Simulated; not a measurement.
Results of r²SCAN (PAW) for rock-salt LiBr.

Settings: plane-wave cutoff 560 eV, 10×10×10 k mesh, Fermi–Dirac smearing 0.01 eV, scalar-relativistic PAW data made under PBE.

Energies at three volumes about the minimum:

| V (Å³/atom) | E − E_lowest (meV/atom) |
|---|---|
| 20.159 | 0.74 |
| 20.570 | 0.00 |
| 20.982 | 0.69 |

Fit a parabola by hand: where is the minimum, what lattice constant follows, and what is the bulk modulus?

Slopes: (0.00 − 0.74)/(20.570 − 20.159) = -1.800 and (0.69 − 0.00)/(20.982 − 20.570) = 1.675 meV/Å³. Curvature E″ = 2 × (1.675 − (-1.800))/(20.982 − 20.159) = 8.445 meV/Å⁶. From the middle of the first interval, the slope vanishes at V0 = 20.3645 − (-1.800)/8.445 = 20.578 Å³/atom. B = V0 E″ = 20.578 × 8.445 meV/Å³ × 0.1602 GPa per meV/Å³ = 27.8 GPa. With 8 atoms in the cube, a = (8 × 20.578)^(1/3) = 5.481 Å. The full Birch–Murnaghan fit to all volumes gives V0 = 20.571 Å³/atom and B0 = 27.9 GPa.

Measured, for comparison: bulk modulus 26.3 GPa (4 K, zero-point motion not removed; as tabulated in Doll and Stoll (1998), arXiv:cond-mat/9801031); lattice constant a 5.459 Å (low temperature, zero-point motion not removed; as tabulated in Doll and Stoll (1998), arXiv:cond-mat/9801031). Computed (rounded) less measured: bulk modulus +6 %.

The program is a first-principles code.
